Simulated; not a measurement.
Rock-salt SnTe (cubic form, which distorts at low temperature) was calculated with HSE06 (PAW).

Run with plane-wave cutoff 520 eV, 8×8×8 k mesh, scalar-relativistic PAW data made under PBE.

Computed at the level's own relaxed cell.

```
CELL_PARAMETERS angstrom
      0.00000     3.18017     3.18017
      3.18017     0.00000     3.18017
      3.18017     3.18017     0.00000
ATOMIC_POSITIONS crystal
  Sn 0.00000 0.00000 0.00000
  Te 0.50000 0.50000 0.50000
```

Give the elastic tensor (Voigt notation, GPa, ions relaxed, in the Cartesian axes of the cell as printed).


```
  127.3     3.2     3.2     0.0     0.0     0.0
    3.2   127.3     3.2     0.0     0.0     0.0
    3.2     3.2   127.3     0.0     0.0     0.0
    0.0     0.0     0.0    18.5     0.0     0.0
    0.0     0.0     0.0     0.0    18.5     0.0
    0.0     0.0     0.0     0.0     0.0    18.5
```

Measured, for comparison: elastic constant C11 109 GPa, elastic constant C12 2.1 GPa, elastic constant C44 9.69 GPa (temperature not stated, no zero-point or thermal correction; as tabulated in Oses et al. (2018), arXiv:1811.08464). Computed (rounded) less measured: elastic constant C11 +17 %, elastic constant C12 +51 %, elastic constant C44 +91 %.

Note: symmetry holds this phase in the static calculation, where it need not be a minimum; the run passed through a metallic state, so it can have ended on another state than the lowest.

Computed values are for the static lattice.
